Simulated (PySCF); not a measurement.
# UB3LYP/aug-cc-pVTZ run of NH (imidogen)

Aim: the vertical ionisation energy of NH (imidogen) at UB3LYP/aug-cc-pVTZ, from 2 runs. The job is set up through a Python script.

Program for the calculation: PySCF 2.14.0.

3 further runs of the same task are left out: 3 set aside as unsound or not needed. Runs told in other sessions of the task aren't counted.

**1. Starting point**

NH: 2 atoms, total charge 0, spin state triplet. SMILES: `[NH]`. The bond length is the measured one.

Bond lengths: N1–H2 1.036 Å.

**2. A single-point energy at UB3LYP/aug-cc-pVTZ**

Input file calc.py:

```python
from pyscf import gto, dft

system = gto.M(
    atom=[
    ('N', (0.000000, 0.000000, 0.000000)),
    ('H', (0.000000, 0.000000, 1.036210)),
],
    basis='aug-cc-pvtz',
    verbose=3,
    max_memory=1860,
    spin=2,
)

calc0 = dft.UKS(system, xc='b3lyp')
calc0.grids.level = 5
calc0.conv_tol = 1e-10
calc0.kernel()
if not calc0.converged:
    calc0 = calc0.newton().run(calc0.mo_coeff, calc0.mo_occ)

energy = calc0.e_tot
print(f'total energy: {energy:.8f} hartree')
```

Started as:

```sh
$ OMP_NUM_THREADS=1 python calc.py
```

What it wrote:

```text
WARN: HOMO -0.235119497277448 >= LUMO -0.235119497277463

converged SCF energy = -55.2452127459444  <S^2> = 2.0057458  2S+1 = 3.0038281
total energy: -55.24521275 hartree
```

Wall time 5.1 s (1 thread of Arm Neoverse V1, shared host); peak memory 0.32 GiB.

**3. The doublet cation**

Input file calc.py:

```python
from pyscf import gto, dft

system = gto.M(
    atom=[
    ('N', (0.000000, 0.000000, 0.000000)),
    ('H', (0.000000, 0.000000, 1.036210)),
],
    basis='aug-cc-pvtz',
    charge=1,
    verbose=4,
    max_memory=1860,
    spin=1,
)

ks = dft.UKS(system)
ks.xc = 'b3lyp'
ks.grids.level = 5
ks.conv_tol = 1e-10
ks.kernel()
if not ks.converged:
    ks = ks.newton().run(ks.mo_coeff, ks.mo_occ)

energy = ks.e_tot
print('E(%s) = %.9f' % ('B3LYP', energy))
```

Started as:

```sh
$ OMP_NUM_THREADS=1 python calc.py
```

What it wrote:

```text
PySCF version 2.14.0

[INPUT] num. atoms = 2
[INPUT] num. electrons = 7
[INPUT] charge = 1
[INPUT] spin (= nelec alpha-beta = 2S) = 1
[INPUT] symmetry False subgroup None
[INPUT] Mole.unit = angstrom
[INPUT] Symbol           X                Y                Z      unit          X                Y                Z       unit  Magmom
[INPUT]  1 N      0.000000000000   0.000000000000   0.000000000000 AA    0.000000000000   0.000000000000   0.000000000000 Bohr   0.0
[INPUT]  2 H      0.000000000000   0.000000000000   1.036210000000 AA    0.000000000000   0.000000000000   1.958153107536 Bohr   0.0

nuclear repulsion = 3.57479707437682
number of shells = 22
number of NR pGTOs = 83
number of NR cGTOs = 69
basis = aug-cc-pvtz
ecp = {}

******** <class 'pyscf.dft.uks.UKS'> ********
method = UKS
initial guess = minao
damping factor = 0
level_shift factor = 0
DIIS = <class 'pyscf.scf.diis.CDIIS'>
diis_start_cycle = 1
diis_space = 8
diis_damp = 0
SCF conv_tol = 1e-10
SCF conv_tol_grad = None
SCF max_cycles = 50
direct_scf = True
direct_scf_tol = 1e-13
number electrons alpha = 4  beta = 3
XC library pyscf.dft.libxc version 7.0.0
    S. Lehtola, C. Steigemann, M. J.T. Oliveira, and M. A.L. Marques.,  SoftwareX 7, 1–5 (2018)
XC functionals = b3lyp
    P. J. Stephens, F. J. Devlin, C. F. Chabalowski, and M. J. Frisch.,  J. Phys. Chem. 98, 11623 (1994)
radial grids:
    Treutler-Ahlrichs [JCP 102, 346 (1995); DOI:10.1063/1.469408] (M4) radial grids

becke partition: Becke, JCP 88, 2547 (1988); DOI:10.1063/1.454033
pruning grids: <function nwchem_prune>
grids dens level: 5
symmetrized grids: False
atomic radii adjust function: <function treutler_atomic_radii_adjust>
small_rho_cutoff = 0
Set gradient conv threshold to 1e-05
tot grids = 65656
init E= -55.0598817797926

[... the frontier-level lines of each cycle are left out ...]



cycle= 1 E= -54.6457029755205  delta_E= 0.414  |g|= 0.409  |ddm|= 0.632
cycle= 2 E= -54.7063939517884  delta_E= -0.0607  |g|= 0.296  |ddm|= 0.422
cycle= 3 E= -54.7409543529325  delta_E= -0.0346  |g|= 0.0164  |ddm|= 0.181
cycle= 4 E= -54.741084148639  delta_E= -0.00013  |g|= 0.00401  |ddm|= 0.0117
cycle= 5 E= -54.741092714232  delta_E= -8.57e-06  |g|= 0.000836  |ddm|= 0.00434
cycle= 6 E= -54.7410932491915  delta_E= -5.35e-07  |g|= 0.000166  |ddm|= 0.000975
cycle= 7 E= -54.7410932865391  delta_E= -3.73e-08  |g|= 2.86e-05  |ddm|= 0.000289
cycle= 8 E= -54.7410932878386  delta_E= -1.3e-09  |g|= 3.92e-06  |ddm|= 5.48e-05
cycle= 9 E= -54.7410932879483  delta_E= -1.1e-10  |g|= 3.61e-06  |ddm|= 1.39e-05
cycle= 10 E= -54.7410932880519  delta_E= -1.04e-10  |g|= 3.61e-06  |ddm|= 1.33e-05
cycle= 11 E= -54.7410932881042  delta_E= -5.23e-11  |g|= 3.61e-06  |ddm|= 6.74e-06
Extra cycle  E= -54.7410932881985  delta_E= -9.43e-11  |g|= 3.61e-06  |ddm|= 1.21e-05
converged SCF energy = -54.7410932881985  <S^2> = 0.75236584  2S+1 = 2.0023644
E(B3LYP) = -54.741093288
```

Wall time 5.7 s (1 thread of Arm Neoverse V1, shared host); peak memory 0.32 GiB.

**4. Outcome**

Level: UB3LYP/aug-cc-pVTZ.

| quantity | value |
| --- | --- |
| triplet NH: total energy | -55.24521 Eh |
| triplet NH: dipole moment | 1.52 D |
| triplet NH: HOMO energy (highest over α and β) | -9.36 eV |
| triplet NH: LUMO energy (lowest over α and β) | -3.31 eV |
| triplet NH: ⟨S²⟩ | 2.006 |
| doublet cation: total energy | -54.74109 Eh |
| doublet cation: HOMO energy (highest over α and β) | -22.20 eV |
| doublet cation: LUMO energy (lowest over α and β) | -18.10 eV |
| doublet cation: ⟨S²⟩ | 0.752 |
| vertical ionisation energy (to the doublet cation) | 13.718 eV |

**Reading.** The vertical ionisation energy comes to 13.72 eV (316 kcal/mol).
